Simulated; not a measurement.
# The magnesium atom (singlet): density functionals in def2-TZVPD, part 2 of 2

Gaussian basis; def2-TZVPD, all electrons in the functionals, frozen cores in the correlation of double hybrids and RPA. The steps go on from the part before.

**11. r2SCAN0 (restricted)**

File in.yaml:

```yaml
crystal:
  periodic: [false, false, false]
  atoms:
    - {symbol: Mg, position_ang: [0.000000, 0.000000, 0.000000]}
basis:
  gaussian: {orbitals: def2-TZVPD}
hamiltonian: {xc: {name: r2SCAN0}}
```

Command:

```console
$ dft run in.yaml --threads 1 --pin off --events-out ev --progress --plain --max-ram 2393MiB
```

Standard output, cut to the lines that bear on the results:

```text
Functional definition: r2SCAN0
  name "r2SCAN0"
  cite "Bursch, Neugebauer, Ehlert & Grimme, J. Chem. Phys. 156, 134105 (2022) doi:10.1063/5.0086040"
  cite "Furness, Kaplan, Ning, Perdew & Sun, J. Phys. Chem. Lett. 11, 8208 (2020) doi:10.1021/acs.jpclett.0c02405"
  cite "Furness, Kaplan, Ning, Perdew & Sun, J. Phys. Chem. Lett. 11, 9248 (2020) doi:10.1021/acs.jpclett.0c03077"
  parent r2scan
[...]
262 factors; their error is unknown
[...]
mean field -5443.07848067 eV, -200.0294447134 hartree, gradient 2.8e-7 eV, S^2 0.000000; 0 other end points of the search recorded, 0 dependent functions left out
reference -5443.07848742 eV, -200.0294449616 hartree; 6, 6 occupied and 29, 29 virtual orbitals, 262 factors
Total energy: -5443.07848742 eV, -200.0294449616 hartree
```

Wall time 0.48 s (1 thread of AMD EPYC 7R43, shared host).

**12. BHLYP (restricted)**

in.yaml, as its differences from that of step 11:

```diff
@@ -6,2 +6,2 @@
   gaussian: {orbitals: def2-TZVPD}
-hamiltonian: {xc: {name: r2SCAN0}}
+hamiltonian: {xc: {name: BHLYP}}
```

Launched as before.

Standard output:

```text
Functional definition: BHLYP
  name "BHLYP"
  cite "Becke, J. Chem. Phys. 98, 1372 (1993) doi:10.1063/1.464304"
  cite "Becke, Phys. Rev. A 38, 3098 (1988) doi:10.1103/PhysRevA.38.3098"
  cite "Lee, Yang & Parr, Phys. Rev. B 37, 785 (1988) doi:10.1103/PhysRevB.37.785"
  parameter a = 0.5
  exchange = (1 - a)*b88_x + a*exact_x
  correlation = lyp_c
276 factors; their error is unknown
mean field evaluation 1: about -5444.1327 eV, gradient 7.9e-1 eV
mean field evaluation 2: about -5444.1334 eV, gradient 3.4e-1 eV
mean field evaluation 4: about -5444.2157 eV, gradient 1.0e-1 eV
mean field evaluation 8: about -5444.2158 eV, gradient 3.0e-6 eV
mean field -5444.21575847 eV, -200.0712389017 hartree, gradient 3.0e-6 eV, S^2 0.000000; 0 other end points of the search recorded, 0 dependent functions left out
reference -5444.21585393 eV, -200.0712424098 hartree; 6, 6 occupied and 29, 29 virtual orbitals, 276 factors
Total energy: -5444.21585393 eV, -200.0712424098 hartree
```

Wall time 0.27 s (1 thread of AMD EPYC 7R43, shared host).

**13. CAM-B3LYP (restricted)**

in.yaml, as its differences from that of step 12:

```diff
@@ -6,2 +6,2 @@
   gaussian: {orbitals: def2-TZVPD}
-hamiltonian: {xc: {name: BHLYP}}
+hamiltonian: {xc: {name: CAM-B3LYP}}
```

Launched as before.

Standard output, cut to the lines that bear on the results:

```text
Functional definition: CAM-B3LYP
  name "CAM-B3LYP"
  cite "Yanai, Tew & Handy, Chem. Phys. Lett. 393, 51 (2004) doi:10.1016/j.cplett.2004.06.011"
  cite "Iikura, Tsuneda, Yanai & Hirao, J. Chem. Phys. 115, 3540 (2001) doi:10.1063/1.1383587"
  cite "Becke, Phys. Rev. A 38, 3098 (1988) doi:10.1103/PhysRevA.38.3098"
  cite "Lee, Yang & Parr, Phys. Rev. B 37, 785 (1988) doi:10.1103/PhysRevB.37.785"
  cite "Vosko, Wilk & Nusair, Can. J. Phys. 58, 1200 (1980) doi:10.1139/p80-159"
[...]
  # Exact exchange under (alpha + beta erf(omega r))/r, Becke's under what is left of 1/r.
[...]
251 factors; their error is unknown
80 factors; integrals over basis functions are off by at most 4.4e-5 eV
[...]
mean field -5444.13796771 eV, -200.0683801440 hartree, gradient 2.9e-6 eV, S^2 0.000000; 0 other end points of the search recorded, 0 dependent functions left out
reference -5444.13803675 eV, -200.0683826813 hartree; 6, 6 occupied and 29, 29 virtual orbitals, 251 factors
Total energy: -5444.13803675 eV, -200.0683826813 hartree
```

It took 0.33 s on 1 thread of AMD EPYC 7R43, shared host.

**14. wB97X-V (restricted)**

in.yaml, as its differences from that of step 13:

```diff
@@ -6,2 +6,2 @@
   gaussian: {orbitals: def2-TZVPD}
-hamiltonian: {xc: {name: CAM-B3LYP}}
+hamiltonian: {xc: {name: wB97X-V}}
```

The command is unchanged.

Standard output, cut to the lines that bear on the results:

```text
Functional definition: wB97X-V
  name "wB97X-V"
  cite "Mardirossian & Head-Gordon, Phys. Chem. Chem. Phys. 16, 9904 (2014) doi:10.1039/C3CP54374A"
  cite "Becke, J. Chem. Phys. 107, 8554 (1997) doi:10.1063/1.475007"
  cite "Vydrov & Van Voorhis, J. Chem. Phys. 133, 244103 (2010) doi:10.1063/1.3521275"
[...]
      + integral(e_c_pw_opposite_spin*poly(b97_u_opposite, cos0, cos1)) + vv10(b, c)
251 factors; their error is unknown
77 factors; integrals over basis functions are off by at most 1.1e-4 eV
[...]
mean field -5443.03283764 eV, -200.0277673631 hartree, gradient 7.1e-6 eV, S^2 0.000000; 0 other end points of the search recorded, 0 dependent functions left out
reference -5443.03283641 eV, -200.0277673180 hartree; 6, 6 occupied and 29, 29 virtual orbitals, 251 factors
Total energy: -5443.03283641 eV, -200.0277673180 hartree
```

Wall time 0.69 s (1 thread of AMD EPYC 7R43, shared host).

**15. wB97M-V (restricted)**

in.yaml, as its differences from that of step 14:

```diff
@@ -6,2 +6,3 @@
   gaussian: {orbitals: def2-TZVPD}
-hamiltonian: {xc: {name: wB97X-V}}
+hamiltonian: {xc: {name: wB97M-V}}
+output: {orbitals: {seedname: orbitals}}
```

Launched as before.

Standard output, cut to the lines that bear on the results:

```text
Functional definition: wB97M-V
  name "wB97M-V"
  cite "Mardirossian & Head-Gordon, J. Chem. Phys. 144, 214110 (2016) doi:10.1063/1.4952647"
  cite "Becke, J. Chem. Phys. 107, 8554 (1997) doi:10.1063/1.475007"
  cite "Vydrov & Van Voorhis, J. Chem. Phys. 133, 244103 (2010) doi:10.1063/1.3521275"
  # Of w^i u^j: cxij and so on, Table III.
[...]
  gx(w, u) = 1 - cx + cx01*u + cx10*w
  gss(w, u) = css00 + css04*u^4 + css10*w + css20*w^2 + css43*w^4*u^3
  gos(w, u) = cos00 + cos10*w + (cos20 + cos21*u)*w^2 + (cos60 + cos61*u)*w^6
[...]
      + integral(e_c_pw_mod_opposite_spin*gos(b97_w_opposite, b97_u_opposite)) + vv10(b, c)
251 factors; their error is unknown
77 factors; integrals over basis functions are off by at most 1.1e-4 eV
[...]
mean field -5443.89743740 eV, -200.0595408181 hartree, gradient 3.7e-6 eV, S^2 0.000000; 0 other end points of the search recorded, 0 dependent functions left out
reference -5443.89746887 eV, -200.0595419747 hartree; 6, 6 occupied and 29, 29 virtual orbitals, 251 factors
Total energy: -5443.89746887 eV, -200.0595419747 hartree
```

It took 0.9 s on 1 thread of AMD EPYC 7R43, shared host.

**16. HSE06 (restricted)**

File in.yaml:

```yaml
crystal:
  periodic: [false, false, false]
  atoms:
    - {symbol: Mg, position_ang: [0.000000, 0.000000, 0.000000]}
basis:
  gaussian: {orbitals: def2-TZVPD}
hamiltonian: {xc: {name: HSE06}}
```

Same command.

Standard output, cut to the lines that bear on the results:

```text
Functional definition: HSE06
  name "HSE06"
  cite "Heyd, Scuseria & Ernzerhof, J. Chem. Phys. 118, 8207 (2003) doi:10.1063/1.1564060"
  cite "Krukau, Vydrov, Izmaylov & Scuseria, J. Chem. Phys. 125, 224106 (2006) doi:10.1063/1.2404663"
  cite "Heyd & Scuseria, J. Chem. Phys. 120, 7274 (2004) doi:10.1063/1.1668634"
  cite "Ernzerhof & Perdew, J. Chem. Phys. 109, 3313 (1998) doi:10.1063/1.476928"
  cite "Perdew, Burke & Ernzerhof, Phys. Rev. Lett. 77, 3865 (1996) doi:10.1103/PhysRevLett.77.3865"
  parent pbe
[...]
  # The whole range is PBE's own exchange, as in plane waves. The composition of these papers is wPBEh.
[...]
262 factors; their error is unknown
27 factors; integrals over basis functions are off by at most 9.7e-5 eV
[...]
mean field -5441.06161174 eV, -199.9553261473 hartree, gradient 6.8e-5 eV, S^2 0.000000; 0 other end points of the search recorded, 0 dependent functions left out
reference -5441.06163630 eV, -199.9553270500 hartree; 6, 6 occupied and 29, 29 virtual orbitals, 262 factors
Total energy: -5441.06163630 eV, -199.9553270500 hartree
```

It took 0.3 s on 1 thread of AMD EPYC 7R43, shared host.

**17. B2PLYP (restricted)**

in.yaml, as its differences from that of step 16:

```diff
@@ -6,2 +6,3 @@
   gaussian: {orbitals: def2-TZVPD}
-hamiltonian: {xc: {name: HSE06}}
+hamiltonian: {xc: {name: B2PLYP}}
+correlation: {electrons: outside_noble_gas}
```

Launched as before.

Standard output, cut to the lines that bear on the results:

```text
Functional definition: B2PLYP
  name "B2PLYP"
  cite "Grimme, J. Chem. Phys. 124, 034108 (2006) doi:10.1063/1.2148954"
  cite "Becke, Phys. Rev. A 38, 3098 (1988) doi:10.1103/PhysRevA.38.3098"
  cite "Lee, Yang & Parr, Phys. Rev. B 37, 785 (1988) doi:10.1103/PhysRevB.37.785"
[...]
201 factors; integrals over basis functions are off by at most 2.4e-4 eV
[...]
mean field -5440.82491907 eV, -199.9466278524 hartree, gradient 3.7e-7 eV, S^2 0.000000; 0 other end points of the search recorded, 0 dependent functions left out
5 core orbitals not correlated: weight in the atoms' cores, before any rotation towards them, 1.000 or more for the frozen orbitals, at most 0.000 for the correlated occupied ones
reference -5440.82500853 eV, -199.9466311398 hartree; 1, 1 occupied and 29, 29 virtual orbitals, 201 factors
second order -0.80276956 eV of doubles, -0.00000000 eV of singles
Total energy: -5441.04175631 eV, -199.9545964738 hartree
```

It took 0.33 s on 1 thread of AMD EPYC 7R43, shared host.

**18. PBE-QIDH (restricted)**

in.yaml, as its differences from that of step 17:

```diff
@@ -6,3 +6,3 @@
   gaussian: {orbitals: def2-TZVPD}
-hamiltonian: {xc: {name: B2PLYP}}
+hamiltonian: {xc: {name: PBE-QIDH}}
 correlation: {electrons: outside_noble_gas}
```

Launched as before.

Standard output, cut to the lines that bear on the results:

```text
Functional definition: PBE-QIDH
  name "PBE-QIDH"
  cite "Brémond, Sancho-García, Pérez-Jiménez & Adamo, J. Chem. Phys. 141, 031101 (2014) doi:10.1063/1.4890314"
  cite "Perdew, Burke & Ernzerhof, Phys. Rev. Lett. 77, 3865 (1996) doi:10.1103/PhysRevLett.77.3865"
[...]
201 factors; integrals over basis functions are off by at most 2.4e-4 eV
[...]
mean field -5438.38194615 eV, -199.8568502534 hartree, gradient 6.1e-6 eV, S^2 0.000000; 0 other end points of the search recorded, 0 dependent functions left out
5 core orbitals not correlated: weight in the atoms' cores, before any rotation towards them, 1.000 or more for the frozen orbitals, at most 0.000 for the correlated occupied ones
reference -5438.38195368 eV, -199.8568505301 hartree; 1, 1 occupied and 29, 29 virtual orbitals, 201 factors
second order -0.71668723 eV of doubles, -0.00000000 eV of singles
Total energy: -5438.62084942 eV, -199.8656297867 hartree
```

Run time: 0.27 s. Hardware: 1 thread of AMD EPYC 7R43, shared host.

**19. RPA-PBE**

File in.yaml:

```yaml
crystal:
  periodic: [false, false, false]
  atoms:
    - {symbol: Mg, position_ang: [0.000000, 0.000000, 0.000000]}
basis:
  gaussian: {orbitals: def2-TZVPD}
hamiltonian: {xc: {name: PBE}}
correlation: {method: rpa, electrons: outside_noble_gas}
```

Launched as before.

Standard output:

```text
Functional definition: PBE
  name "PBE"
  cite "Perdew, Burke & Ernzerhof, Phys. Rev. Lett. 77, 3865 (1996) doi:10.1103/PhysRevLett.77.3865"
  parent pbe
  parameter kappa = 0.804
  parameter beta = 0.06672455060314922
  exchange = pbe_x(kappa = kappa, mu = beta*pi^2/3)
  correlation = pbe_c(beta = beta)
201 factors; integrals over basis functions are off by at most 2.4e-4 eV
mean field evaluation 1: about -5440.7182 eV, gradient 3.1e0 eV
mean field evaluation 2: about -5440.7179 eV, gradient 3.1e0 eV
mean field evaluation 4: about -5440.7257 eV, gradient 4.8e-2 eV
mean field evaluation 8: about -5440.7257 eV, gradient 2.1e-6 eV
mean field -5440.72565085 eV, -199.9429798124 hartree, gradient 1.9e-6 eV, S^2 0.000000; 0 other end points of the search recorded, 0 dependent functions left out
5 core orbitals not correlated: weight in the atoms' cores, before any rotation towards them, 1.000 or more for the frozen orbitals, at most 0.000 for the correlated occupied ones
reference -5431.45572372 eV, -199.6023162738 hartree; 1, 1 occupied and 29, 29 virtual orbitals, 201 factors
Total energy: -5433.14048244 eV, -199.6642300148 hartree
```

It took 0.3 s on 1 thread of AMD EPYC 7R43, shared host.

**20. Side by side**

| functional | energy (eV) | ⟨S²⟩ | time |
| --- | --- | --- | --- |
| SPW92 | -5418.3059 | 0.000 | 0.18 s |
| PBE | -5440.7257 | 0.000 | 0.24 s |
| BLYP | -5444.4035 | 0.000 | 0.27 s |
| revPBE | -5442.9304 | 0.000 | 0.24 s |
| r2SCAN | -5443.1812 | 0.000 | 0.48 s |
| B97M-V | -5442.8402 | 0.000 | 0.81 s |
| PBE0 | -5441.2102 | 0.000 | 0.24 s |
| B3LYP | -5444.7680 | 0.000 | 0.27 s |
| r2SCANh | -5443.1392 | 0.000 | 0.48 s |
| r2SCAN0 | -5443.0785 | 0.000 | 0.48 s |
| BHLYP | -5444.2159 | 0.000 | 0.27 s |
| CAM-B3LYP | -5444.1380 | 0.000 | 0.33 s |
| wB97X-V | -5443.0328 | 0.000 | 0.69 s |
| wB97M-V | -5443.8975 | 0.000 | 0.9 s |
| HSE06 | -5441.0616 | 0.000 | 0.3 s |
| B2PLYP | -5441.0418 | 0.000 | 0.33 s |
| PBE-QIDH | -5438.6208 | 0.000 | 0.27 s |
| RPA-PBE | -5433.1405 | 0.000 | 0.3 s |

Orbital levels of the runs that wrote orbitals: PBE HOMO -4.70, LUMO -1.33 eV; PBE0 HOMO -5.43, LUMO -0.80 eV; wB97M-V HOMO -7.14, LUMO 0.39 eV.

**21. What came out**

The summary covers parts 1 to 2.

| quantity | value |
| --- | --- |
| spread of total energies | 26.5 eV |
| quickest, slowest | SPW92 0.18 s, wB97M-V 0.9 s |

In words: Total energies of different functionals can't be ranked; only differences within one functional count. These atomic energies are the zero for atomisation energies at the same level.
